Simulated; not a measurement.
## GeS: computed property card

GeS:
Space group Pnma (No. 62); a = 10.791 Å, b = 3.667 Å, c = 4.458 Å, α = 90.00°, β = 90.00°, γ = 90.00°

```
atom  site  symmetry       x       y       z
----  ----  --------  ------  ------  ------
Ge      4c       .m.  0.3739  0.2500  0.1348
S       4c       .m.  0.1530  0.2500  0.9968
```

Space group Pnma (No. 62); conventional cell a = 10.7908 Å, b = 3.6666 Å, c = 4.4578 Å, α = 90.00°, β = 90.00°, γ = 90.00°.

Method: PBE in a plane-wave PAW code. Geometry: relaxed at this level of theory. Other levels are named where they apply.

**Cell and energy**

* **Volume per atom**: 22.05 Å³
* **Density**: 3.94 g/cm³
* **Formation energy from the elements (no fitted shifts)**: -0.27 eV/atom

**Electronic structure**

Band gap: 1.24 eV (direct)
Valence-band maximum: at Γ
Conduction-band minimum: at Γ

Measured values beside these (the calculation is for a static lattice, so differences also hold thermal and zero-point effects unless the basis says static lattice):

```tsv
quantity	measured	PBE	basis and source
gap (eV)	1.65	1.24 (no spin–orbit coupling)	room temperature; as given in M. J. van Setten, M. Giantomassi, X. Gonze et al., Physical review. B. (2017), arXiv:1709.07349
```

Symmetry was held in the PBE relaxation. A crystal of weakly bound layers computed without a dispersion correction: the cell and the soft elastic constants depend strongly on that. The references are the lowest solids computed at this level, not always the standard phases. Scalar-relativistic: spin–orbit coupling is off unless named, which matters more the heavier the elements.

Potentials: the earlier of the program's two PAW sets.
